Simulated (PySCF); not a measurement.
# C4H10: core binding energies at several levels of theory, part 2 of 3

PySCF 2.14.0. Atoms count from 0. The steps go on from the part before.

**7. Core-electron binding energies: PBE, X2C**

What the job is given:

```
{"job": {"kind": "xps", "xc": "PBE"}, "charge": 0, "multiplicity": 1}
C     -0.042937     1.382498    -0.586552
C      0.059831     0.104316     0.238463
C      1.250104    -0.741004    -0.202051
C     -1.236477    -0.696131     0.178107
H      0.874872     1.986599    -0.510903
H     -0.199773     1.148027    -1.653120
H     -0.886489     2.009390    -0.257277
H      0.226407     0.396180     1.292098
H      2.192627    -0.174695    -0.139990
H      1.129041    -1.071805    -1.247595
H      1.357955    -1.642816     0.420928
H     -1.180857    -1.602618     0.801092
H     -2.095251    -0.100886     0.526123
H     -1.450917    -1.016081    -0.855804
```

With the program's defaults for keys left out, this is: delta-SCF UKS PBE, pcX-2 on the ionised atom, pcseg-1 elsewhere, spin-free X2C.

The log of the run:

```text
ground state, core basis on atom 0 (C), 137 functions
  cycle   1  E = -158.17534570  |g| = 5.53e-01
  cycle   2  E = -158.03945131  |g| = 8.94e-01
  cycle   3  E = -158.26239293  |g| = 5.81e-02
  cycle   4  E = -158.26302025  |g| = 2.84e-02
  cycle   5  E = -158.26320480  |g| = 5.08e-03
  cycle   6  E = -158.26321143  |g| = 9.12e-04
  cycle   7  E = -158.26321172  |g| = 1.70e-04
  E(ground) = -158.26327981 Eh
hole in C 1s of atom 0
  cycle   1  E = -147.07036258  |g| = 1.52e+00
  cycle   2  E = -146.22679561  |g| = 1.96e+00
  cycle   3  E = -147.57698082  |g| = 3.22e-01
  cycle   4  E = -147.61593999  |g| = 9.92e-02
  cycle   5  E = -147.62002347  |g| = 3.88e-02
  cycle   6  E = -147.62074269  |g| = 4.26e-03
  cycle   7  E = -147.62075026  |g| = 1.25e-03
  cycle   8  E = -147.62075158  |g| = 3.12e-04
  E(ion) = -147.62083686 Eh   <S^2> = 0.7605   hole on atom = 1.000   binding energy = 289.596 eV
ground state, core basis on atom 1 (C), 137 functions
  cycle   1  E = -158.26474989  |g| = 7.30e-02
  cycle   2  E = -158.26464106  |g| = 2.72e-02
  cycle   3  E = -158.26454148  |g| = 3.37e-02
  cycle   4  E = -158.26481735  |g| = 1.06e-03
  cycle   5  E = -158.26481796  |g| = 3.12e-04
  E(ground) = -158.26456399 Eh
hole in C 1s of atom 1
  cycle   1  E = -147.05517193  |g| = 1.53e+00
  cycle   2  E = -145.92033200  |g| = 2.17e+00
  cycle   3  E = -147.56271397  |g| = 3.51e-01
  cycle   4  E = -147.61129771  |g| = 8.64e-02
  cycle   5  E = -147.61411126  |g| = 2.98e-02
  cycle   6  E = -147.61456434  |g| = 4.87e-03
  cycle   7  E = -147.61457626  |g| = 1.09e-03
  cycle   8  E = -147.61457705  |g| = 3.03e-04
  E(ion) = -147.61450693 Eh   <S^2> = 0.7608   hole on atom = 1.000   binding energy = 289.803 eV
```

Run time: 6.9 s. Hardware: 1 thread of Arm Neoverse V2, shared host; peak memory 0.47 GiB.

Binding energies by hole, beside the orbital energy of the ground state; the difference holds orbital relaxation and, for a density functional, its self-interaction error:

| hole | stands for | environment | ΔSCF (eV) | −ε (eV) | ⟨S²⟩ | measured (eV) |
| --- | --- | --- | --- | --- | --- | --- |
| C1s on C0 | C0, C2, C3 | methyl carbon | 289.60 | 268.7 | 0.760 | 290.39 |
| C1s on C1 | C1 | sp3 CH | 289.80 | 269.2 | 0.761 | 290.63 |

Measured: gas; Wang, Chong, Molecules 2025, 30, 2887 (The role of exchange energy in modeling core-electron binding energies of strongly polar bonds).

Each hole run stands for the others of its class of like atoms.

**8. Core-electron binding energies: TPSS, X2C**

The job, as its differences from that of step 7:

```diff
@@ -1,2 +1,2 @@
-{"job": {"kind": "xps", "xc": "PBE"}, "charge": 0, "multiplicity": 1}
+{"job": {"kind": "xps", "xc": "TPSS"}, "charge": 0, "multiplicity": 1}
 C     -0.042937     1.382498    -0.586552
```

Method: delta-SCF UKS TPSS, pcX-2 on the ionised atom, pcseg-1 elsewhere, spin-free X2C.

The log of the run:

```text
ground state, core basis on atom 0 (C), 137 functions
  cycle   1  E = -158.45781454  |g| = 4.98e-01
  cycle   2  E = -158.37999112  |g| = 7.28e-01
  cycle   3  E = -158.52857205  |g| = 5.07e-02
  cycle   4  E = -158.52898442  |g| = 2.92e-02
  cycle   5  E = -158.52918430  |g| = 5.14e-03
  cycle   6  E = -158.52919093  |g| = 8.30e-04
  cycle   7  E = -158.52919114  |g| = 1.63e-04
  E(ground) = -158.52920573 Eh
hole in C 1s of atom 0
  cycle   1  E = -147.30142272  |g| = 1.52e+00
  cycle   2  E = -146.59929300  |g| = 1.88e+00
  cycle   3  E = -147.82070669  |g| = 2.96e-01
  cycle   4  E = -147.85390764  |g| = 8.19e-02
  cycle   5  E = -147.85675802  |g| = 3.12e-02
  cycle   6  E = -147.85724667  |g| = 4.32e-03
  cycle   7  E = -147.85725836  |g| = 1.47e-03
  cycle   8  E = -147.85726004  |g| = 5.42e-04
  cycle   9  E = -147.85726063  |g| = 1.87e-04
  E(ion) = -147.85729819 Eh   <S^2> = 0.7621   hole on atom = 1.000   binding energy = 290.397 eV
ground state, core basis on atom 1 (C), 137 functions
  cycle   1  E = -158.53067750  |g| = 4.35e-01
  cycle   2  E = -158.53060282  |g| = 2.69e-02
  cycle   3  E = -158.53035942  |g| = 4.00e-02
  cycle   4  E = -158.53075074  |g| = 7.77e-04
  cycle   5  E = -158.53075102  |g| = 2.27e-04
  E(ground) = -158.53052152 Eh
hole in C 1s of atom 1
  cycle   1  E = -147.29061898  |g| = 1.53e+00
  cycle   2  E = -146.31282519  |g| = 2.08e+00
  cycle   3  E = -147.81117813  |g| = 3.29e-01
  cycle   4  E = -147.85375246  |g| = 8.11e-02
  cycle   5  E = -147.85624464  |g| = 2.78e-02
  cycle   6  E = -147.85665739  |g| = 4.54e-03
  cycle   7  E = -147.85666936  |g| = 1.33e-03
  cycle   8  E = -147.85667081  |g| = 5.13e-04
  cycle   9  E = -147.85667194  |g| = 1.47e-04
  E(ion) = -147.85662193 Eh   <S^2> = 0.7623   hole on atom = 1.000   binding energy = 290.452 eV
```

Run time: 13 s. Hardware: 1 thread of Arm Neoverse V2, shared host; peak memory 0.47 GiB.

Binding energies by hole, beside the orbital energy of the ground state; the difference holds orbital relaxation and, for a density functional, its self-interaction error:

| hole | stands for | environment | ΔSCF (eV) | −ε (eV) | ⟨S²⟩ | measured (eV) |
| --- | --- | --- | --- | --- | --- | --- |
| C1s on C0 | C0, C2, C3 | methyl carbon | 290.40 | 271.5 | 0.762 | 290.39 |
| C1s on C1 | C1 | sp3 CH | 290.45 | 271.9 | 0.762 | 290.63 |

Measured: gas; Wang, Chong, Molecules 2025, 30, 2887 (The role of exchange energy in modeling core-electron binding energies of strongly polar bonds).

Each hole run stands for the others of its class of like atoms.

**9. Core holes by ΔSCF: HF, X2C**

The job, as its differences from that of step 8:

```diff
@@ -1,2 +1,2 @@
-{"job": {"kind": "xps", "xc": "TPSS"}, "charge": 0, "multiplicity": 1}
+{"job": {"kind": "xps", "xc": "HF"}, "charge": 0, "multiplicity": 1}
 C     -0.042937     1.382498    -0.586552
```

Method: delta-SCF UKS HF, pcX-2 on the ionised atom, pcseg-1 elsewhere, spin-free X2C.

The log of the run:

```text
ground state, core basis on atom 0 (C), 137 functions
  cycle   1  E = -157.29646040  |g| = 3.28e-01
  cycle   2  E = -157.33392579  |g| = 9.52e-02
  cycle   3  E = -157.33672490  |g| = 3.86e-02
  cycle   4  E = -157.33715691  |g| = 3.62e-03
  cycle   5  E = -157.33716221  |g| = 7.43e-04
  cycle   6  E = -157.33716248  |g| = 2.09e-04
  E(ground) = -157.33716248 Eh
hole in C 1s of atom 0
  cycle   1  E = -146.12042554  |g| = 1.49e+00
  cycle   2  E = -146.48104529  |g| = 7.49e-01
  cycle   3  E = -146.66436278  |g| = 1.01e-01
  cycle   4  E = -146.66864635  |g| = 2.11e-02
  cycle   5  E = -146.66921579  |g| = 1.38e-02
  cycle   6  E = -146.66960775  |g| = 6.79e-03
  cycle   7  E = -146.66972471  |g| = 1.86e-03
  cycle   8  E = -146.66973186  |g| = 5.32e-04
  cycle   9  E = -146.66973222  |g| = 2.17e-04
  E(ion) = -146.66973222 Eh   <S^2> = 0.7863   hole on atom = 1.000   binding energy = 290.276 eV
ground state, core basis on atom 1 (C), 137 functions
  cycle   1  E = -157.34147560  |g| = 2.92e-02
  cycle   2  E = -157.34158331  |g| = 5.18e-03
  cycle   3  E = -157.34158993  |g| = 2.23e-03
  cycle   4  E = -157.34159128  |g| = 3.23e-04
  E(ground) = -157.34159128 Eh
hole in C 1s of atom 1
  cycle   1  E = -146.11260435  |g| = 1.50e+00
  cycle   2  E = -146.44008785  |g| = 8.26e-01
  cycle   3  E = -146.66660535  |g| = 1.16e-01
  cycle   4  E = -146.67254198  |g| = 2.27e-02
  cycle   5  E = -146.67318561  |g| = 1.38e-02
  cycle   6  E = -146.67358944  |g| = 7.09e-03
  cycle   7  E = -146.67372432  |g| = 1.93e-03
  cycle   8  E = -146.67373190  |g| = 5.74e-04
  cycle   9  E = -146.67373244  |g| = 2.85e-04
  E(ion) = -146.67373244 Eh   <S^2> = 0.7889   hole on atom = 1.000   binding energy = 290.287 eV
```

Run time: 4.7 s. Hardware: 1 thread of Arm Neoverse V2, shared host; peak memory 0.44 GiB.

The holes in one table. −ε is the ground-state orbital energy:

| hole | stands for | environment | ΔSCF (eV) | −ε (eV) | ⟨S²⟩ | measured (eV) |
| --- | --- | --- | --- | --- | --- | --- |
| C1s on C0 | C0, C2, C3 | methyl carbon | 290.28 | 305.2 | 0.786 | 290.39 |
| C1s on C1 | C1 | sp3 CH | 290.29 | 305.5 | 0.789 | 290.63 |

Measured: gas; Wang, Chong, Molecules 2025, 30, 2887 (The role of exchange energy in modeling core-electron binding energies of strongly polar bonds).

Each hole run stands for the others of its class of like atoms.

**10. Core holes by ΔSCF: CAM-B3LYP, X2C**

The job, as its differences from that of step 9:

```diff
@@ -1,2 +1,2 @@
-{"job": {"kind": "xps", "xc": "HF"}, "charge": 0, "multiplicity": 1}
+{"job": {"kind": "xps", "xc": "CAM-B3LYP"}, "charge": 0, "multiplicity": 1}
 C     -0.042937     1.382498    -0.586552
```

With the program's defaults for keys left out, this is: delta-SCF UKS CAM-B3LYP, pcX-2 on the ionised atom, pcseg-1 elsewhere, spin-free X2C.

The log of the run:

```text
ground state, core basis on atom 0 (C), 137 functions
  cycle   1  E = -158.37893169  |g| = 2.74e-01
  cycle   2  E = -158.38658784  |g| = 2.29e-01
  cycle   3  E = -158.39981877  |g| = 1.91e-02
  cycle   4  E = -158.39990415  |g| = 9.34e-03
  cycle   5  E = -158.39992354  |g| = 1.27e-03
  cycle   6  E = -158.39992417  |g| = 2.32e-04
  E(ground) = -158.39999415 Eh
hole in C 1s of atom 0
  cycle   1  E = -147.17749205  |g| = 1.51e+00
  cycle   2  E = -147.09428720  |g| = 1.37e+00
  cycle   3  E = -147.71268645  |g| = 1.88e-01
  cycle   4  E = -147.72621331  |g| = 2.61e-02
  cycle   5  E = -147.72652177  |g| = 9.90e-03
  cycle   6  E = -147.72658427  |g| = 2.70e-03
  cycle   7  E = -147.72659577  |g| = 1.08e-03
  cycle   8  E = -147.72659750  |g| = 4.34e-04
  E(ion) = -147.72667396 Eh   <S^2> = 0.7604   hole on atom = 1.000   binding energy = 290.436 eV
ground state, core basis on atom 1 (C), 137 functions
  cycle   1  E = -158.40103732  |g| = 4.52e-02
  cycle   2  E = -158.40105200  |g| = 1.20e-02
  cycle   3  E = -158.40106463  |g| = 9.24e-03
  cycle   4  E = -158.40108377  |g| = 1.98e-04
  E(ground) = -158.40098943 Eh
hole in C 1s of atom 1
  cycle   1  E = -147.16367426  |g| = 1.52e+00
  cycle   2  E = -146.95837823  |g| = 1.50e+00
  cycle   3  E = -147.70490581  |g| = 2.13e-01
  cycle   4  E = -147.72258710  |g| = 3.41e-02
  cycle   5  E = -147.72305005  |g| = 1.12e-02
  cycle   6  E = -147.72312449  |g| = 2.76e-03
  cycle   7  E = -147.72313624  |g| = 1.10e-03
  cycle   8  E = -147.72313844  |g| = 2.38e-04
  E(ion) = -147.72312820 Eh   <S^2> = 0.7609   hole on atom = 1.000   binding energy = 290.559 eV
```

It took 13 s on 1 thread of Arm Neoverse V2, shared host; peak memory 0.61 GiB.

The holes in one table. −ε is the ground-state orbital energy:

| hole | stands for | environment | ΔSCF (eV) | −ε (eV) | ⟨S²⟩ | measured (eV) |
| --- | --- | --- | --- | --- | --- | --- |
| C1s on C0 | C0, C2, C3 | methyl carbon | 290.44 | 278.5 | 0.760 | 290.39 |
| C1s on C1 | C1 | sp3 CH | 290.56 | 278.9 | 0.761 | 290.63 |

Measured: gas; Wang, Chong, Molecules 2025, 30, 2887 (The role of exchange energy in modeling core-electron binding energies of strongly polar bonds).

Each hole run stands for the others of its class of like atoms.

**11. Core-electron binding energies: SCAN, X2C**

The job, as its differences from that of step 10:

```diff
@@ -1,2 +1,2 @@
-{"job": {"kind": "xps", "xc": "CAM-B3LYP"}, "charge": 0, "multiplicity": 1}
+{"job": {"kind": "xps", "basis": "pcX-1"}, "charge": 0, "multiplicity": 1}
 C     -0.042937     1.382498    -0.586552
```

With the program's defaults for keys left out, this is: delta-SCF UKS SCAN, pcX-1 on the ionised atom, pcseg-1 elsewhere, spin-free X2C.

The log of the run:

```text
ground state, core basis on atom 0 (C), 116 functions
  cycle   1  E = -158.31465395  |g| = 5.13e-01
  cycle   2  E = -158.25401570  |g| = 6.93e-01
  cycle   3  E = -158.38878734  |g| = 4.84e-02
  cycle   4  E = -158.38921355  |g| = 2.38e-02
  cycle   5  E = -158.38935014  |g| = 4.97e-03
  cycle   6  E = -158.38935552  |g| = 1.01e-03
  cycle   7  E = -158.38935520  |g| = 2.32e-04
  E(ground) = -158.39679223 Eh
hole in C 1s of atom 0
  cycle   1  E = -147.16393419  |g| = 1.50e+00
  cycle   2  E = -146.64192424  |g| = 1.70e+00
  cycle   3  E = -147.68003875  |g| = 3.09e-01
  cycle   4  E = -147.71547820  |g| = 6.38e-02
  cycle   5  E = -147.71700447  |g| = 3.21e-02
  cycle   6  E = -147.71753544  |g| = 4.27e-03
  cycle   7  E = -147.71754998  |g| = 1.86e-03
  cycle   8  E = -147.71755305  |g| = 8.01e-04
  cycle   9  E = -147.71755400  |g| = 4.94e-04
  E(ion) = -147.72443231 Eh   <S^2> = 0.7675   hole on atom = 1.000   binding energy = 290.410 eV
ground state, core basis on atom 1 (C), 116 functions
  cycle   1  E = -158.39029548  |g| = 4.53e-02
  cycle   2  E = -158.38999295  |g| = 5.55e-02
  cycle   3  E = -158.39074928  |g| = 3.09e-03
  cycle   4  E = -158.39075055  |g| = 2.12e-03
  cycle   5  E = -158.39075164  |g| = 4.07e-04
  E(ground) = -158.39769966 Eh
hole in C 1s of atom 1
  cycle   1  E = -147.14810081  |g| = 1.51e+00
  cycle   2  E = -146.40233069  |g| = 1.89e+00
  cycle   3  E = -147.66447804  |g| = 3.46e-01
  cycle   4  E = -147.71131216  |g| = 6.35e-02
  cycle   5  E = -147.71269660  |g| = 2.64e-02
  cycle   6  E = -147.71307983  |g| = 5.78e-03
  cycle   7  E = -147.71310649  |g| = 2.13e-03
  cycle   8  E = -147.71311223  |g| = 8.98e-04
  cycle   9  E = -147.71311351  |g| = 2.84e-04
  E(ion) = -147.71993372 Eh   <S^2> = 0.7701   hole on atom = 1.000   binding energy = 290.557 eV
```

Wall time 9.7 s (1 thread of Arm Neoverse V2, shared host); peak memory 0.44 GiB.

Binding energies by hole, beside the orbital energy of the ground state; the difference holds orbital relaxation and, for a density functional, its self-interaction error:

| hole | stands for | environment | ΔSCF (eV) | −ε (eV) | ⟨S²⟩ | measured (eV) |
| --- | --- | --- | --- | --- | --- | --- |
| C1s on C0 | C0, C2, C3 | methyl carbon | 290.41 | 273.1 | 0.767 | 290.39 |
| C1s on C1 | C1 | sp3 CH | 290.56 | 273.6 | 0.770 | 290.63 |

Measured: gas; Wang, Chong, Molecules 2025, 30, 2887 (The role of exchange energy in modeling core-electron binding energies of strongly polar bonds).

Each hole run stands for the others of its class of like atoms.

(Part 2 of 3 ends here.)
